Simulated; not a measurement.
YN, first-principles data

YN:
```xyz
2
Lattice="0.0000 2.4480 2.4480 2.4480 0.0000 2.4480 2.4480 2.4480 0.0000" Properties=species:S:1:pos:R:3 pbc="T T T"
Y      0.0000     0.0000     0.0000
N      2.4480     2.4480     2.4480
```

Space group Fm-3m (No. 225), rock salt; conventional cell a = b = c = 4.896 Å, α = β = γ = 90.00°.

Method: DFT-r²SCAN with PAW potentials. Structure relaxed to zero pressure with the same functional. Other levels are named where they apply.

**Cell and energy**

* **Volume per atom**: 14.67 Å³
* **Density**: 5.82 g/cm³
* **Formation energy from the elements (no fitted shifts)**: -1970 meV/atom

**Electronic structure**

Band gap: 0.58 eV (indirect)
Valence-band maximum: at Γ
Conduction-band minimum: at X (3 equivalent valleys)
Smallest direct gap on the standard path: 0.98 eV
Electron effective mass: 0.15, 0.15, 1.3 mₑ (principal values)
Electron effective mass with spin–orbit coupling: 0.15, 0.15, 1.3 mₑ (principal values)
Hole effective mass, band 1 of 3 at the edge: 1.1 along [100], 1.1 along [110], 0.49 along [111] (mₑ)
Hole effective mass, band 2 of 3 at the edge: 1.1 along [100], 0.39 along [110], 0.49 along [111] (mₑ)
Hole effective mass, band 3 of 3 at the edge: 0.17 along [100], 0.23 along [110], 0.27 along [111] (mₑ)
Hole effective mass with spin–orbit coupling, band 1 of 2 at the edge: 1.1 along [100], 0.61 along [110], 0.49 along [111] (mₑ)
Hole effective mass with spin–orbit coupling, band 2 of 2 at the edge: 0.24 along [100], 0.28 along [110], 0.31 along [111] (mₑ)
HSE06 gap on the r²SCAN cell: 1.09 eV
Gap with spin–orbit coupling: 0.56 eV

**Mechanics**

Bulk modulus (Birch–Murnaghan fit): 169 GPa
Pressure derivative B′: 4.2
Elastic constants (relaxed ions, GPa): C11 = 336, C12 = 86.6, C44 = 132
Mechanical stability: stable (all eigenvalues of C positive)
Hill bulk and shear moduli: 170 and 129 GPa
Young's modulus: 308 GPa
Poisson's ratio: 0.20
Debye temperature from the elastic constants: 631 K

**Charges**

Bader charges: Y +1.97, N -1.97 e

Measured values beside these (the calculation is for a static lattice, so differences also hold thermal and zero-point effects unless the basis says static lattice):

| quantity | measured | r²SCAN | basis and source |
|---|---|---|---|
| a (Å) | 4.877 | 4.896 | temperature not stated; as given in G. Soto, M.G. Moreno-Armenta, A. Reyes-Serrato, Computational Materials Science (2007), arXiv:cond-mat/0703568 |
| ΔH_f (eV/atom) | -1.55 | -1.97 | room temperature; 298 K; as given in Rico Friedrich, Stefano Curtarolo, The Journal of Chemical Physics (2024), arXiv:2310.18187 |

The cell was relaxed with r²SCAN under the symmetry of its start. The run is not spin-polarised. The references are the lowest solids computed at this level, not always the standard phases (solids in place of the gases). Scalar-relativistic: spin–orbit coupling is off unless named, which matters more the heavier the elements.

Potentials: the earlier of the program's two PAW sets. The files were generated under PBE; for other functionals the program regenerates the frozen cores, and for LDA and PBEsol the local potential too.
